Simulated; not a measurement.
Ge:
```
Ge
1.0
    0.00000     2.83790     2.83790
    2.83790     0.00000     2.83790
    2.83790     2.83790     0.00000
Ge
2
Cartesian
  2.83790   2.83790   2.83790
  4.25684   4.25684   4.25684
```

Relaxed with PBEsol. Special points in fractions of this cell's reciprocal vectors: Γ (0.000, 0.000, 0.000); X (0.500, 0.000, 0.500); U (0.625, 0.250, 0.625); K (0.375, 0.375, 0.750); L (0.500, 0.500, 0.500); W (0.500, 0.250, 0.750).

Q: List the band energies nearest the Fermi level at these points for PBEsol (plane waves, PAW).

A: In eV from the Fermi level; about four levels below and three above (degenerate sets whole), none deeper than 8.9 eV; points with the same levels are listed once.

```
k                    below                above
-  -----------------------  -------------------
Γ  -0.12 -0.01 -0.01 -0.01       2.51 2.51 2.51
X  -8.88 -8.88 -3.07 -3.07  0.66 0.66 9.39 9.39
U        -8.29 -4.33 -2.63       1.07 3.99 7.08
L        -7.60 -1.41 -1.41       0.07 3.68 3.68
W  -8.78 -8.78 -3.90 -3.90  4.23 4.23 4.61 4.61
```

Space group Fd-3m (diamond). The cell was relaxed with PBEsol under the symmetry of its start. The measured gap is 0.79 eV (static lattice; measured zero-point renormalisation of 52 meV added back; as given in Anna Miglio, Véronique Brousseau-Couture, Emile Godbout et al., npj Computational Materials (2020), arXiv:2011.12765), which this level misses. The Fermi level of a semimetal is unsure by some 0.05 eV on such meshes. Scalar-relativistic: spin–orbit coupling is off unless named, which matters more the heavier the elements.

Potentials: the later of the program's two PAW sets.
